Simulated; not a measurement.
For 1T (CdI2-type) HfS2, PBE (PAW) gives:

```
Quantity                         Result
------------------------------  -------
equilibrium lattice constant a  3.651 Å
lattice parameter c             6.822 Å
```

What does PBE0 (plane waves, PAW) give for the same quantities?


- lattice constant a: 3.649 Å (hardly moves)
- lattice parameter c: 6.598 Å (shrinks by 3.3 %)

For comparison: lattice constant a 3.635 Å (measured, temperature not stated, no zero-point or thermal correction; as tabulated in Björkman (2014), arXiv:1406.2436); lattice parameter c 5.83 Å (measured, temperature not stated, zero-point anharmonic expansion removed (computed with revB86b-DF2); no thermal correction; as tabulated in Björkman (2014), arXiv:1406.2436).

Changes are worked out from the printed values.

Unless a cell is named, each level is at its own relaxed cell (PBE 26.26, PBE0 25.36 Å³/atom).

Levels without +SOC leave out spin–orbit coupling, which shifts energies and cells of such heavy elements.

Caveats: for a layered or molecular solid the relaxed cell lies over 5 % above the published volume, where the minimum can be shallow (PBE, PBE0), so c is only loosely fixed: a fit of PBE0's pressures puts the minimum at 25.72 Å³/atom, against 25.36 for the relaxed cell; the cell comes from a level without a dispersion term, which matters for the spacing of layers, chains or molecules (PBE, PBE0). The program's density-functional and Hartree–Fock values are scalar-relativistic unless marked +SOC, with PAW data made under PBE.

The program is a quantum-chemistry and plane-wave code.
